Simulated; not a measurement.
# Si₂H₂ (triplet): PBE, r2SCAN, PBE0, B3LYP, wB97M-V, B2PLYP over vertical spin and charge gaps, cc-pVTZ, part 2 of 3

Gaussian basis; cc-pVTZ, all electrons in the functionals, frozen cores in the correlation of double hybrids and RPA.

## (15) PBE0, charge 1, doublet

in.yaml reads:

```yaml
crystal:
  periodic: [false, false, false]
  atoms:
    - {symbol: Si, position_ang: [0.000000, -0.135595, 1.128508]}
    - {symbol: Si, position_ang: [0.000000, 0.135595, -1.128508]}
    - {symbol: H, position_ang: [0.000000, 1.273421, 1.682307]}
    - {symbol: H, position_ang: [0.000000, -1.273421, -1.682307]}
basis:
  gaussian: {orbitals: cc-pVTZ}
total_charge: 1
magnetization: {spin_polarized: true, initial_magnetization: 1}
hamiltonian: {xc: {name: PBE0}}
output: {forces: true, orbitals: {seedname: orbitals}}
```

Started as:

```bash
$ dft run in.yaml --threads 2 --pin off --events-out ev --progress --plain --max-ram 24576MiB --backend cuda --devices 0, --max-vram 18GiB
```

Standard output, cut to the lines that bear on the results:

```text
Functional definition: PBE0
  name "PBE0"
  cite "Adamo & Barone, J. Chem. Phys. 110, 6158 (1999) doi:10.1063/1.478522"
  cite "Perdew, Burke & Ernzerhof, Phys. Rev. Lett. 77, 3865 (1996) doi:10.1103/PhysRevLett.77.3865"
  parent pbe
[...]
688 factors; their error is unknown
[...]
mean field -15769.94131797 eV, -579.5346541853 hartree, gradient 1.1e-5 eV, S^2 0.954323; 5 other end points of the search recorded, 0 dependent functions left out
[...]
WARN: the results are in doubt because the forces break the atoms' symmetry
[...]
Total energy: -15769.94134378 eV, -579.5346551338 hartree
Atom 0 at     0.000000    -0.135595     1.128508 Å, force     0.000000     1.279185    -0.721193 eV/Å
Atom 1 at     0.000000     0.135595    -1.128508 Å, force     0.000000    -1.321784     0.745694 eV/Å
Atom 2 at     0.000000     1.273421     1.682307 Å, force    -0.000000    -0.374531     0.539214 eV/Å
Atom 3 at     0.000000    -1.273421    -1.682307 Å, force    -0.000000     0.417130    -0.563716 eV/Å
Dipole moment:    -0.000000     0.008305     0.007580 e Å
In doubt: the forces break the atoms' symmetry
```

Run time: 6 s. Hardware: 1 × H100 (card shared with other runs) with 2 threads of AMD EPYC 7R13, shared host; peak host memory 0.77 GiB.

From the report: ⟨S²⟩ of the determinant 0.954 (pure doublet: 0.75). The program marks this result as in doubt; its last lines say why.

From charge 0, triplet: +8.219 eV.

## (16) PBE0, charge 1, quartet

Edit in.yaml of step 15 so:

```diff
@@ -10,4 +10,4 @@
 total_charge: 1
-magnetization: {spin_polarized: true, initial_magnetization: 1}
+magnetization: {spin_polarized: true, initial_magnetization: 3}
 hamiltonian: {xc: {name: PBE0}}
-output: {forces: true, orbitals: {seedname: orbitals}}
+output: {orbitals: {seedname: orbitals}}
```

Launched as before.

Standard output, cut to the lines that bear on the results:

```text
Functional definition: PBE0
  name "PBE0"
  cite "Adamo & Barone, J. Chem. Phys. 110, 6158 (1999) doi:10.1063/1.478522"
  cite "Perdew, Burke & Ernzerhof, Phys. Rev. Lett. 77, 3865 (1996) doi:10.1103/PhysRevLett.77.3865"
  parent pbe
[...]
688 factors; their error is unknown
[...]
mean field -15769.08679012 eV, -579.5032508661 hartree, gradient 4.0e-5 eV, S^2 3.754288; 1 other end points of the search recorded, 0 dependent functions left out
reference -15769.08681811 eV, -579.5032518947 hartree; 16, 13 occupied and 80, 83 virtual orbitals, 688 factors
Total energy: -15769.08681811 eV, -579.5032518947 hartree
```

It took 2.6 s on 1 × H100 (card shared with other runs) with 2 threads of AMD EPYC 7R13, shared host; peak host memory 0.75 GiB.

From the report: ⟨S²⟩ of the determinant 3.754 (pure quartet: 3.75).

From charge 0, triplet: +9.074 eV.

## (17) B3LYP, charge 0, triplet

Edit in.yaml of step 16 so:

```diff
@@ -9,5 +9,3 @@
   gaussian: {orbitals: cc-pVTZ}
-total_charge: 1
-magnetization: {spin_polarized: true, initial_magnetization: 3}
-hamiltonian: {xc: {name: PBE0}}
-output: {orbitals: {seedname: orbitals}}
+magnetization: {spin_polarized: true, initial_magnetization: 2}
+hamiltonian: {xc: {name: B3LYP}}
```

Launched as before.

Standard output, cut to the lines that bear on the results:

```text
Functional definition: B3LYP
  name "B3LYP"
  cite "Stephens, Devlin, Chabalowski & Frisch, J. Phys. Chem. 98, 11623 (1994) doi:10.1021/j100096a001"
  cite "Becke, Phys. Rev. A 38, 3098 (1988) doi:10.1103/PhysRevA.38.3098"
  cite "Lee, Yang & Parr, Phys. Rev. B 37, 785 (1988) doi:10.1103/PhysRevB.37.785"
  cite "Vosko, Wilk & Nusair, Can. J. Phys. 58, 1200 (1980) doi:10.1139/p80-159"
[...]
688 factors; their error is unknown
[...]
mean field -15785.98854668 eV, -580.1243789633 hartree, gradient 2.7e-5 eV, S^2 2.008641; 1 other end points of the search recorded, 0 dependent functions left out
reference -15785.98874838 eV, -580.1243863756 hartree; 16, 14 occupied and 80, 82 virtual orbitals, 688 factors
Total energy: -15785.98874838 eV, -580.1243863756 hartree
```

It took 5.5 s on 1 × H100 (card shared with other runs) with 2 threads of AMD EPYC 7R13, shared host; peak host memory 0.75 GiB.

From the report: ⟨S²⟩ of the determinant 2.009 (pure triplet: 2.00).

## (18) B3LYP, charge 0, singlet

Edit in.yaml of step 17 so:

```diff
@@ -9,3 +9,3 @@
   gaussian: {orbitals: cc-pVTZ}
-magnetization: {spin_polarized: true, initial_magnetization: 2}
+magnetization: {spin_polarized: true, initial_magnetization: 0}
 hamiltonian: {xc: {name: B3LYP}}
```

Started as:

```bash
$ dft run in.yaml --threads 1 --pin off --events-out ev --progress --plain --max-ram 4096MiB --backend cpu
```

Standard output, cut to the lines that bear on the results:

```text
Functional definition: B3LYP
  name "B3LYP"
  cite "Stephens, Devlin, Chabalowski & Frisch, J. Phys. Chem. 98, 11623 (1994) doi:10.1021/j100096a001"
  cite "Becke, Phys. Rev. A 38, 3098 (1988) doi:10.1103/PhysRevA.38.3098"
  cite "Lee, Yang & Parr, Phys. Rev. B 37, 785 (1988) doi:10.1103/PhysRevB.37.785"
  cite "Vosko, Wilk & Nusair, Can. J. Phys. 58, 1200 (1980) doi:10.1139/p80-159"
[...]
688 factors; their error is unknown
[...]
mean field -15785.94189878 eV, -580.1226646844 hartree, gradient 7.3e-6 eV, S^2 0.973287; 10 other end points of the search recorded, 0 dependent functions left out
reference -15785.94210164 eV, -580.1226721395 hartree; 15, 15 occupied and 81, 81 virtual orbitals, 688 factors
Total energy: -15785.94210164 eV, -580.1226721395 hartree
```

Wall time 22 s (1 thread of AMD EPYC 7R13, shared host).

From the report: ⟨S²⟩ of the determinant 0.973 (pure singlet: 0.00). The determinant is far from a pure spin state, so its energy mixes those of several spin states (harmless only where they are near-degenerate, as at dissociation).

From charge 0, triplet: +0.047 eV.

## (19) B3LYP, charge 0, quintet

Edit in.yaml of step 18 so:

```diff
@@ -9,3 +9,3 @@
   gaussian: {orbitals: cc-pVTZ}
-magnetization: {spin_polarized: true, initial_magnetization: 0}
+magnetization: {spin_polarized: true, initial_magnetization: 4}
 hamiltonian: {xc: {name: B3LYP}}
```

Started as:

```bash
$ dft run in.yaml --threads 2 --pin off --events-out ev --progress --plain --max-ram 24576MiB --backend cuda --devices 0, --max-vram 18GiB
```

Standard output, cut to the lines that bear on the results:

```text
Functional definition: B3LYP
  name "B3LYP"
  cite "Stephens, Devlin, Chabalowski & Frisch, J. Phys. Chem. 98, 11623 (1994) doi:10.1021/j100096a001"
  cite "Becke, Phys. Rev. A 38, 3098 (1988) doi:10.1103/PhysRevA.38.3098"
  cite "Lee, Yang & Parr, Phys. Rev. B 37, 785 (1988) doi:10.1103/PhysRevB.37.785"
  cite "Vosko, Wilk & Nusair, Can. J. Phys. 58, 1200 (1980) doi:10.1139/p80-159"
[...]
688 factors; their error is unknown
[...]
mean field -15783.15241707 eV, -580.0201531222 hartree, gradient 5.7e-5 eV, S^2 6.004197; 0 other end points of the search recorded, 0 dependent functions left out
reference -15783.15263288 eV, -580.0201610532 hartree; 17, 13 occupied and 79, 83 virtual orbitals, 688 factors
Total energy: -15783.15263288 eV, -580.0201610532 hartree
```

It took 4.3 s on 1 × H100 (card shared with other runs) with 2 threads of AMD EPYC 7R13, shared host; peak host memory 0.75 GiB.

From the report: ⟨S²⟩ of the determinant 6.004 (pure quintet: 6.00).

From charge 0, triplet: +2.836 eV.

## (20) B3LYP, charge 1, doublet

Edit in.yaml of step 19 so:

```diff
@@ -9,3 +9,4 @@
   gaussian: {orbitals: cc-pVTZ}
-magnetization: {spin_polarized: true, initial_magnetization: 4}
+total_charge: 1
+magnetization: {spin_polarized: true, initial_magnetization: 1}
 hamiltonian: {xc: {name: B3LYP}}
```

The command is unchanged.

Standard output, cut to the lines that bear on the results:

```text
Functional definition: B3LYP
  name "B3LYP"
  cite "Stephens, Devlin, Chabalowski & Frisch, J. Phys. Chem. 98, 11623 (1994) doi:10.1021/j100096a001"
  cite "Becke, Phys. Rev. A 38, 3098 (1988) doi:10.1103/PhysRevA.38.3098"
  cite "Lee, Yang & Parr, Phys. Rev. B 37, 785 (1988) doi:10.1103/PhysRevB.37.785"
  cite "Vosko, Wilk & Nusair, Can. J. Phys. 58, 1200 (1980) doi:10.1139/p80-159"
[...]
688 factors; their error is unknown
[...]
mean field -15777.83964267 eV, -579.8249122642 hartree, gradient 3.4e-6 eV, S^2 0.753560; 5 other end points of the search recorded, 0 dependent functions left out
reference -15777.83985497 eV, -579.8249200661 hartree; 15, 14 occupied and 81, 82 virtual orbitals, 688 factors
Total energy: -15777.83985497 eV, -579.8249200661 hartree
```

It took 7 s on 1 × H100 (card shared with other runs) with 2 threads of AMD EPYC 7R13, shared host; peak host memory 0.76 GiB.

From the report: ⟨S²⟩ of the determinant 0.754 (pure doublet: 0.75).

From charge 0, triplet: +8.149 eV.

## (21) B3LYP, charge 1, quartet

Edit in.yaml of step 20 so:

```diff
@@ -10,3 +10,3 @@
 total_charge: 1
-magnetization: {spin_polarized: true, initial_magnetization: 1}
+magnetization: {spin_polarized: true, initial_magnetization: 3}
 hamiltonian: {xc: {name: B3LYP}}
```

Same command.

Standard output, cut to the lines that bear on the results:

```text
Functional definition: B3LYP
  name "B3LYP"
  cite "Stephens, Devlin, Chabalowski & Frisch, J. Phys. Chem. 98, 11623 (1994) doi:10.1021/j100096a001"
  cite "Becke, Phys. Rev. A 38, 3098 (1988) doi:10.1103/PhysRevA.38.3098"
  cite "Lee, Yang & Parr, Phys. Rev. B 37, 785 (1988) doi:10.1103/PhysRevB.37.785"
  cite "Vosko, Wilk & Nusair, Can. J. Phys. 58, 1200 (1980) doi:10.1139/p80-159"
[...]
688 factors; their error is unknown
[...]
mean field -15776.75097255 eV, -579.7849043753 hartree, gradient 5.9e-6 eV, S^2 3.752724; 1 other end points of the search recorded, 0 dependent functions left out
reference -15776.75118959 eV, -579.7849123514 hartree; 16, 13 occupied and 80, 83 virtual orbitals, 688 factors
Total energy: -15776.75118959 eV, -579.7849123514 hartree
```

Run time: 4.3 s. Hardware: 1 × H100 (card shared with other runs) with 2 threads of AMD EPYC 7R13, shared host; peak host memory 0.75 GiB.

From the report: ⟨S²⟩ of the determinant 3.753 (pure quartet: 3.75).

From charge 0, triplet: +9.238 eV.

## (22) wB97M-V, charge 0, triplet

Edit in.yaml of step 21 so:

```diff
@@ -9,4 +9,4 @@
   gaussian: {orbitals: cc-pVTZ}
-total_charge: 1
-magnetization: {spin_polarized: true, initial_magnetization: 3}
-hamiltonian: {xc: {name: B3LYP}}
+magnetization: {spin_polarized: true, initial_magnetization: 2}
+hamiltonian: {xc: {name: wB97M-V}}
+output: {forces: true, orbitals: {seedname: orbitals}}
```

Same command.

Standard output:

```text
Functional definition: wB97M-V
  name "wB97M-V"
  cite "Mardirossian & Head-Gordon, J. Chem. Phys. 144, 214110 (2016) doi:10.1063/1.4952647"
  cite "Becke, J. Chem. Phys. 107, 8554 (1997) doi:10.1063/1.475007"
  cite "Vydrov & Van Voorhis, J. Chem. Phys. 133, 244103 (2010) doi:10.1063/1.3521275"
  # Of w^i u^j: cxij and so on, Table III.
  parameter omega = 0.3/bohr
  parameter cx = 0.15
  parameter cx01 = 1.007
  parameter cx10 = 0.259
  parameter css00 = 0.443
  parameter css04 = -1.437
  parameter css10 = -4.535
  parameter css20 = -3.390
  parameter css43 = 4.278
  parameter cos00 = 1.000
  parameter cos10 = 1.358
  parameter cos20 = 2.924
  parameter cos21 = -8.812
  parameter cos60 = -1.390
  parameter cos61 = 9.142
  parameter b = 6.0
  parameter c = 0.01
  gx(w, u) = 1 - cx + cx01*u + cx10*w
  gss(w, u) = css00 + css04*u^4 + css10*w + css20*w^2 + css43*w^4*u^3
  gos(w, u) = cos00 + cos10*w + (cos20 + cos21*u)*w^2 + (cos60 + cos61*u)*w^6
  exchange = spin_sum(e_x_unif_sr(omega)*gx(b97_w, b97_u_x)) + cx*exact_x_sr(omega) + exact_x_lr(omega)
  correlation = spin_sum(e_c_pw_mod_same_spin*gss(b97_w, b97_u_same))
      + integral(e_c_pw_mod_opposite_spin*gos(b97_w_opposite, b97_u_opposite)) + vv10(b, c)
688 factors; their error is unknown
146 factors; integrals over basis functions are off by at most 2.2e-5 eV
mean field evaluation 1: about -15783.0887 eV, gradient 5.4e0 eV
mean field evaluation 2: about -15783.3543 eV, gradient 1.2e0 eV
mean field evaluation 4: about -15783.3802 eV, gradient 1.3e-1 eV
mean field evaluation 8: about -15783.4061 eV, gradient 2.2e-2 eV
mean field evaluation 16: about -15783.4062 eV, gradient 3.3e-5 eV
mean field -15783.40615868 eV, -580.0294779545 hartree, gradient 3.3e-5 eV, S^2 2.008198; 2 other end points of the search recorded, 0 dependent functions left out
the calculation of the forces begins
reference -15783.40619486 eV, -580.0294792840 hartree; 16, 14 occupied and 80, 82 virtual orbitals, 688 factors
Total energy: -15783.40619486 eV, -580.0294792840 hartree
Atom 0 at     0.000000    -0.135595     1.128508 Å, force     0.000000    -0.006267     0.111208 eV/Å
Atom 1 at     0.000000     0.135595    -1.128508 Å, force     0.000000     0.006267    -0.111208 eV/Å
Atom 2 at     0.000000     1.273421     1.682307 Å, force    -0.000000    -0.043437    -0.051099 eV/Å
Atom 3 at     0.000000    -1.273421    -1.682307 Å, force    -0.000000     0.043437     0.051099 eV/Å
Dipole moment:    -0.000000     0.000000     0.000000 e Å
```

It took 4.7 s on 1 × H100 (card shared with other runs) with 2 threads of AMD EPYC 7R13, shared host; peak host memory 0.82 GiB.

From the report: ⟨S²⟩ of the determinant 2.008 (pure triplet: 2.00).

## (23) wB97M-V, charge 0, singlet

Edit in.yaml of step 22 so:

```diff
@@ -9,4 +9,4 @@
   gaussian: {orbitals: cc-pVTZ}
-magnetization: {spin_polarized: true, initial_magnetization: 2}
+magnetization: {spin_polarized: true, initial_magnetization: 0}
 hamiltonian: {xc: {name: wB97M-V}}
-output: {forces: true, orbitals: {seedname: orbitals}}
+output: {orbitals: {seedname: orbitals}}
```

Started as:

```bash
$ dft run in.yaml --threads 1 --pin off --events-out ev --progress --plain --max-ram 4096MiB --backend cpu
```

Standard output, cut to the lines that bear on the results:

```text
Functional definition: wB97M-V
  name "wB97M-V"
  cite "Mardirossian & Head-Gordon, J. Chem. Phys. 144, 214110 (2016) doi:10.1063/1.4952647"
  cite "Becke, J. Chem. Phys. 107, 8554 (1997) doi:10.1063/1.475007"
  cite "Vydrov & Van Voorhis, J. Chem. Phys. 133, 244103 (2010) doi:10.1063/1.3521275"
  # Of w^i u^j: cxij and so on, Table III.
[...]
  gx(w, u) = 1 - cx + cx01*u + cx10*w
[...]
      + integral(e_c_pw_mod_opposite_spin*gos(b97_w_opposite, b97_u_opposite)) + vv10(b, c)
688 factors; their error is unknown
146 factors; integrals over basis functions are off by at most 2.2e-5 eV
[...]
mean field -15783.26045868 eV, -580.0241235781 hartree, gradient 6.8e-6 eV, S^2 0.988210; 8 other end points of the search recorded, 0 dependent functions left out
reference -15783.26049492 eV, -580.0241249099 hartree; 15, 15 occupied and 81, 81 virtual orbitals, 688 factors
Total energy: -15783.26049492 eV, -580.0241249099 hartree
```

Wall time 53 s (1 thread of AMD EPYC 7R13, shared host); peak memory 0.33 GiB.

From the report: ⟨S²⟩ of the determinant 0.988 (pure singlet: 0.00). The determinant is far from a pure spin state, so its energy mixes those of several spin states (harmless only where they are near-degenerate, as at dissociation).

From charge 0, triplet: +0.146 eV.

## (24) wB97M-V, charge 0, quintet

Edit in.yaml of step 23 so:

```diff
@@ -9,4 +9,4 @@
   gaussian: {orbitals: cc-pVTZ}
-magnetization: {spin_polarized: true, initial_magnetization: 0}
+magnetization: {spin_polarized: true, initial_magnetization: 4}
 hamiltonian: {xc: {name: wB97M-V}}
-output: {orbitals: {seedname: orbitals}}
+output: {forces: true, orbitals: {seedname: orbitals}}
```

Started as:

```bash
$ dft run in.yaml --threads 2 --pin off --events-out ev --progress --plain --max-ram 24576MiB --backend cuda --devices 0, --max-vram 18GiB
```

Standard output:

```text
Functional definition: wB97M-V
  name "wB97M-V"
  cite "Mardirossian & Head-Gordon, J. Chem. Phys. 144, 214110 (2016) doi:10.1063/1.4952647"
  cite "Becke, J. Chem. Phys. 107, 8554 (1997) doi:10.1063/1.475007"
  cite "Vydrov & Van Voorhis, J. Chem. Phys. 133, 244103 (2010) doi:10.1063/1.3521275"
  # Of w^i u^j: cxij and so on, Table III.
  parameter omega = 0.3/bohr
  parameter cx = 0.15
  parameter cx01 = 1.007
  parameter cx10 = 0.259
  parameter css00 = 0.443
  parameter css04 = -1.437
  parameter css10 = -4.535
  parameter css20 = -3.390
  parameter css43 = 4.278
  parameter cos00 = 1.000
  parameter cos10 = 1.358
  parameter cos20 = 2.924
  parameter cos21 = -8.812
  parameter cos60 = -1.390
  parameter cos61 = 9.142
  parameter b = 6.0
  parameter c = 0.01
  gx(w, u) = 1 - cx + cx01*u + cx10*w
  gss(w, u) = css00 + css04*u^4 + css10*w + css20*w^2 + css43*w^4*u^3
  gos(w, u) = cos00 + cos10*w + (cos20 + cos21*u)*w^2 + (cos60 + cos61*u)*w^6
  exchange = spin_sum(e_x_unif_sr(omega)*gx(b97_w, b97_u_x)) + cx*exact_x_sr(omega) + exact_x_lr(omega)
  correlation = spin_sum(e_c_pw_mod_same_spin*gss(b97_w, b97_u_same))
      + integral(e_c_pw_mod_opposite_spin*gos(b97_w_opposite, b97_u_opposite)) + vv10(b, c)
688 factors; their error is unknown
146 factors; integrals over basis functions are off by at most 2.2e-5 eV
mean field evaluation 1: about -15780.0682 eV, gradient 6.4e0 eV
mean field evaluation 2: about -15780.4678 eV, gradient 1.7e0 eV
mean field evaluation 4: about -15780.5291 eV, gradient 2.6e-1 eV
mean field evaluation 8: about -15780.5575 eV, gradient 8.8e-3 eV
mean field evaluation 16: about -15780.5575 eV, gradient 4.8e-5 eV
mean field -15780.55746049 eV, -579.9247902272 hartree, gradient 4.8e-5 eV, S^2 6.002974; 0 other end points of the search recorded, 0 dependent functions left out
the calculation of the forces begins
reference -15780.55749588 eV, -579.9247915274 hartree; 17, 13 occupied and 79, 83 virtual orbitals, 688 factors
Total energy: -15780.55749588 eV, -579.9247915274 hartree
Atom 0 at     0.000000    -0.135595     1.128508 Å, force    -0.000000     1.171699     1.360955 eV/Å
Atom 1 at     0.000000     0.135595    -1.128508 Å, force    -0.000000    -1.171699    -1.360955 eV/Å
Atom 2 at     0.000000     1.273421     1.682307 Å, force     0.000000    -0.593658     0.399002 eV/Å
Atom 3 at     0.000000    -1.273421    -1.682307 Å, force     0.000000     0.593658    -0.399002 eV/Å
Dipole moment:     0.000000     0.000000     0.000000 e Å
```

Wall time 3.6 s (1 × H100 (card shared with other runs) with 2 threads of AMD EPYC 7R13, shared host); peak host memory 0.82 GiB.

From the report: ⟨S²⟩ of the determinant 6.003 (pure quintet: 6.00).

From charge 0, triplet: +2.849 eV.

## (25) wB97M-V, charge 1, doublet

Edit in.yaml of step 24 so:

```diff
@@ -9,3 +9,4 @@
   gaussian: {orbitals: cc-pVTZ}
-magnetization: {spin_polarized: true, initial_magnetization: 4}
+total_charge: 1
+magnetization: {spin_polarized: true, initial_magnetization: 1}
 hamiltonian: {xc: {name: wB97M-V}}
```

The command is unchanged.

Standard output:

```text
Functional definition: wB97M-V
  name "wB97M-V"
  cite "Mardirossian & Head-Gordon, J. Chem. Phys. 144, 214110 (2016) doi:10.1063/1.4952647"
  cite "Becke, J. Chem. Phys. 107, 8554 (1997) doi:10.1063/1.475007"
  cite "Vydrov & Van Voorhis, J. Chem. Phys. 133, 244103 (2010) doi:10.1063/1.3521275"
  # Of w^i u^j: cxij and so on, Table III.
  parameter omega = 0.3/bohr
  parameter cx = 0.15
  parameter cx01 = 1.007
  parameter cx10 = 0.259
  parameter css00 = 0.443
  parameter css04 = -1.437
  parameter css10 = -4.535
  parameter css20 = -3.390
  parameter css43 = 4.278
  parameter cos00 = 1.000
  parameter cos10 = 1.358
  parameter cos20 = 2.924
  parameter cos21 = -8.812
  parameter cos60 = -1.390
  parameter cos61 = 9.142
  parameter b = 6.0
  parameter c = 0.01
  gx(w, u) = 1 - cx + cx01*u + cx10*w
  gss(w, u) = css00 + css04*u^4 + css10*w + css20*w^2 + css43*w^4*u^3
  gos(w, u) = cos00 + cos10*w + (cos20 + cos21*u)*w^2 + (cos60 + cos61*u)*w^6
  exchange = spin_sum(e_x_unif_sr(omega)*gx(b97_w, b97_u_x)) + cx*exact_x_sr(omega) + exact_x_lr(omega)
  correlation = spin_sum(e_c_pw_mod_same_spin*gss(b97_w, b97_u_same))
      + integral(e_c_pw_mod_opposite_spin*gos(b97_w_opposite, b97_u_opposite)) + vv10(b, c)
688 factors; their error is unknown
146 factors; integrals over basis functions are off by at most 2.2e-5 eV
mean field evaluation 1: about -15774.7685 eV, gradient 8.3e0 eV
mean field evaluation 2: about -15775.2632 eV, gradient 2.5e0 eV
mean field evaluation 4: about -15775.3073 eV, gradient 1.8e-1 eV
mean field evaluation 8: about -15775.3331 eV, gradient 4.3e-2 eV
mean field evaluation 16: about -15775.3332 eV, gradient 4.9e-5 eV
mean field evaluation 32: about -15775.3332 eV, gradient 3.9e-6 eV
mean field -15775.33319741 eV, -579.7328020999 hartree, gradient 3.9e-6 eV, S^2 0.751777; 2 other end points of the search recorded, 0 dependent functions left out
the calculation of the forces begins
reference -15775.33323584 eV, -579.7328035122 hartree; 15, 14 occupied and 81, 82 virtual orbitals, 688 factors
Total energy: -15775.33323584 eV, -579.7328035122 hartree
Atom 0 at     0.000000    -0.135595     1.128508 Å, force     0.000000     1.316235    -0.554945 eV/Å
Atom 1 at     0.000000     0.135595    -1.128508 Å, force     0.000000    -1.316235     0.554945 eV/Å
Atom 2 at     0.000000     1.273421     1.682307 Å, force    -0.000000    -0.502124     0.444005 eV/Å
Atom 3 at     0.000000    -1.273421    -1.682307 Å, force    -0.000000     0.502124    -0.444005 eV/Å
Dipole moment:    -0.000000     0.000000     0.000000 e Å
```

Run time: 9 s. Hardware: 1 × H100 (card shared with other runs) with 2 threads of AMD EPYC 7R13, shared host; peak host memory 0.83 GiB.

From the report: ⟨S²⟩ of the determinant 0.752 (pure doublet: 0.75).

From charge 0, triplet: +8.073 eV.

(Part 2 of 3 ends here.)
